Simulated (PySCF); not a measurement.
# CH (SMILES [CH]) at UPBE0/def2-SVP

What is the vertical doublet–quartet gap of CH at UPBE0/def2-SVP? 

The calculation is run with PySCF 2.14.0.

12 further runs of the same task are left out: 2 that didn't finish, 10 set aside as unsound or not needed.

**1. The system as given**

CH: 2 atoms, total charge 0, spin state doublet. As SMILES, `[CH]`. Geometry: relaxed at PBE0-D4/def2-TZVP.

Bond lengths: C1–H2 1.122 Å.

**2. The energy at UPBE0/def2-SVP**

calc.py reads:

```python
# CH
from pyscf import gto, dft

mol = gto.M(
    atom='''
C    0.000000   0.000000  -0.004060
H    0.000000   0.000000   1.118400
''',
    spin=1,
    basis='def2-svp',
    verbose=4,
    max_memory=1860,
    charge=0,
)

ks = dft.UKS(mol, xc='pbe0')
ks.conv_tol = 1e-10
ks.grids.level = 5
ks.kernel()
if not ks.converged:
    ks = ks.newton().run(ks.mo_coeff, ks.mo_occ)

e_tot = ks.e_tot
print('E = %.10f Eh' % e_tot)
```

On the command line:

```console
$ OMP_NUM_THREADS=1 python calc.py
```

What it wrote:

```text
PySCF version 2.14.0

[INPUT] num. atoms = 2
[INPUT] num. electrons = 7
[INPUT] charge = 0
[INPUT] spin (= nelec alpha-beta = 2S) = 1
[INPUT] symmetry False subgroup None
[INPUT] Mole.unit = angstrom
[INPUT] Symbol           X                Y                Z      unit          X                Y                Z       unit  Magmom
[INPUT]  1 C      0.000000000000   0.000000000000  -0.004060000000 AA    0.000000000000   0.000000000000  -0.007672288066 Bohr   0.0
[INPUT]  2 H      0.000000000000   0.000000000000   1.118400000000 AA    0.000000000000   0.000000000000   2.113469697714 Bohr   0.0

nuclear repulsion = 2.82866495511644
number of shells = 9
number of NR pGTOs = 31
number of NR cGTOs = 19
basis = def2-svp
ecp = {}

******** <class 'pyscf.dft.uks.UKS'> ********
method = UKS
initial guess = minao
damping factor = 0
level_shift factor = 0
DIIS = <class 'pyscf.scf.diis.CDIIS'>
diis_start_cycle = 1
diis_space = 8
diis_damp = 0
SCF conv_tol = 1e-10
SCF conv_tol_grad = None
SCF max_cycles = 50
direct_scf = True
direct_scf_tol = 1e-13
number electrons alpha = 4  beta = 3
XC library pyscf.dft.libxc version 7.0.0
    S. Lehtola, C. Steigemann, M. J.T. Oliveira, and M. A.L. Marques.,  SoftwareX 7, 1–5 (2018)
XC functionals = pbe0
radial grids:
    Treutler-Ahlrichs [JCP 102, 346 (1995); DOI:10.1063/1.469408] (M4) radial grids

becke partition: Becke, JCP 88, 2547 (1988); DOI:10.1063/1.454033
pruning grids: <function nwchem_prune>
grids dens level: 5
symmetrized grids: False
atomic radii adjust function: <function treutler_atomic_radii_adjust>
small_rho_cutoff = 0
Set gradient conv threshold to 1e-05
tot grids = 66520
init E= -38.2397783232432

[... the frontier-level lines of each cycle are left out ...]


cycle= 1 E= -38.3842770532675  delta_E= -0.144  |g|= 0.102  |ddm|= 0.968
cycle= 2 E= -38.3901976072188  delta_E= -0.00592  |g|= 0.0446  |ddm|= 0.159
cycle= 3 E= -38.3915060608503  delta_E= -0.00131  |g|= 0.011  |ddm|= 0.0912
cycle= 4 E= -38.3916008451216  delta_E= -9.48e-05  |g|= 0.00218  |ddm|= 0.0222
cycle= 5 E= -38.3916048238415  delta_E= -3.98e-06  |g|= 0.000312  |ddm|= 0.00461
cycle= 6 E= -38.3916049778577  delta_E= -1.54e-07  |g|= 7.25e-05  |ddm|= 0.000799
cycle= 7 E= -38.3916049890613  delta_E= -1.12e-08  |g|= 1.55e-05  |ddm|= 0.000297
cycle= 8 E= -38.3916049896449  delta_E= -5.84e-10  |g|= 1.3e-06  |ddm|= 9.38e-05
cycle= 9 E= -38.391604989648  delta_E= -3.02e-12  |g|= 9.4e-08  |ddm|= 7.41e-06
Extra cycle  E= -38.391604989648  delta_E= -2.13e-14  |g|= 4.02e-08  |ddm|= 2.9e-07
converged SCF energy = -38.391604989648  <S^2> = 0.75252418  2S+1 = 2.0025226
E = -38.3916049896 Eh
```

Run time: 1.3 s. Hardware: 1 thread of Arm Neoverse V2, shared host; peak memory 0.17 GiB.

**3. The quartet at the same level**

input.xyz reads:

```xyz
2

C      0.000000     0.000000    -0.004060
H      0.000000     0.000000     1.118400
```

calc.py reads:

```python
from pyscf import gto, dft

mol = gto.Mole()
mol.atom = 'input.xyz'
mol.max_memory = 1860
mol.verbose = 4
mol.basis = 'def2-svp'
mol.spin = 3
mol.build()

mf = dft.UKS(mol, xc='pbe0')
mf.conv_tol = 1e-10
mf.grids.level = 5
mf.kernel()
if not mf.converged:
    mf = mf.newton().run(mf.mo_coeff, mf.mo_occ)

etot = mf.e_tot
print(f'total energy: {etot:.8f} hartree')
```

On the command line:

```console
$ OMP_NUM_THREADS=1 python calc.py
```

What it wrote:

```text
PySCF version 2.14.0

[INPUT] num. atoms = 2
[INPUT] num. electrons = 7
[INPUT] charge = 0
[INPUT] spin (= nelec alpha-beta = 2S) = 3
[INPUT] symmetry False subgroup None
[INPUT] Mole.unit = angstrom
[INPUT] Symbol           X                Y                Z      unit          X                Y                Z       unit  Magmom
[INPUT]  1 C      0.000000000000   0.000000000000  -0.004060000000 AA    0.000000000000   0.000000000000  -0.007672288066 Bohr   0.0
[INPUT]  2 H      0.000000000000   0.000000000000   1.118400000000 AA    0.000000000000   0.000000000000   2.113469697714 Bohr   0.0

nuclear repulsion = 2.82866495511644
number of shells = 9
number of NR pGTOs = 31
number of NR cGTOs = 19
basis = def2-svp
ecp = {}

******** <class 'pyscf.dft.uks.UKS'> ********
method = UKS
initial guess = minao
damping factor = 0
level_shift factor = 0
DIIS = <class 'pyscf.scf.diis.CDIIS'>
diis_start_cycle = 1
diis_space = 8
diis_damp = 0
SCF conv_tol = 1e-10
SCF conv_tol_grad = None
SCF max_cycles = 50
direct_scf = True
direct_scf_tol = 1e-13
number electrons alpha = 5  beta = 2
XC library pyscf.dft.libxc version 7.0.0
    S. Lehtola, C. Steigemann, M. J.T. Oliveira, and M. A.L. Marques.,  SoftwareX 7, 1–5 (2018)
XC functionals = pbe0
radial grids:
    Treutler-Ahlrichs [JCP 102, 346 (1995); DOI:10.1063/1.469408] (M4) radial grids

becke partition: Becke, JCP 88, 2547 (1988); DOI:10.1063/1.454033
pruning grids: <function nwchem_prune>
grids dens level: 5
symmetrized grids: False
atomic radii adjust function: <function treutler_atomic_radii_adjust>
small_rho_cutoff = 0
Set gradient conv threshold to 1e-05
tot grids = 66520
init E= -38.2397783232432
[... the frontier-level lines of each cycle are left out ...]


cycle= 1 E= -38.3585406068641  delta_E= -0.119  |g|= 0.104  |ddm|= 1.05
cycle= 2 E= -38.3738680729481  delta_E= -0.0153  |g|= 0.0443  |ddm|= 0.243
cycle= 3 E= -38.3757191285346  delta_E= -0.00185  |g|= 0.0158  |ddm|= 0.0672
cycle= 4 E= -38.3760970103353  delta_E= -0.000378  |g|= 0.00478  |ddm|= 0.039
cycle= 5 E= -38.3761318925191  delta_E= -3.49e-05  |g|= 0.00173  |ddm|= 0.00849
cycle= 6 E= -38.3761361471507  delta_E= -4.25e-06  |g|= 0.000244  |ddm|= 0.00461
cycle= 7 E= -38.3761362262235  delta_E= -7.91e-08  |g|= 3.53e-05  |ddm|= 0.000522
cycle= 8 E= -38.3761362279149  delta_E= -1.69e-09  |g|= 2.74e-06  |ddm|= 7.2e-05
cycle= 9 E= -38.3761362279218  delta_E= -6.91e-12  |g|= 4.15e-07  |ddm|= 4.71e-06
Extra cycle  E= -38.3761362279219  delta_E= -1.56e-13  |g|= 1.1e-07  |ddm|= 5.72e-07
converged SCF energy = -38.3761362279219  <S^2> = 3.7515277  2S+1 = 4.0007638
total energy: -38.37613623 hartree
```

Run time: 1.3 s. Hardware: 1 thread of Arm Neoverse V2, shared host; peak memory 0.17 GiB.

**4. Outcome**

Level: UPBE0/def2-SVP.

| quantity | value |
| --- | --- |
| doublet: total energy | -38.39160 Eh |
| doublet: dipole moment | 1.57 D |
| doublet: HOMO energy (highest over α and β) | -7.34 eV |
| doublet: LUMO energy (lowest over α and β) | -3.69 eV |
| doublet: ⟨S²⟩ | 0.753 |
| quartet: total energy | -38.37614 Eh |
| quartet: dipole moment | 0.71 D |
| quartet: HOMO energy (highest over α and β) | -7.50 eV |
| quartet: LUMO energy (lowest over α and β) | -3.49 eV |
| quartet: ⟨S²⟩ | 3.752 |
| vertical energy of the quartet above the doublet | 0.421 eV |

**Reading.** At this shape the quartet lies 0.42 eV (40.6 kJ/mol) above the doublet.
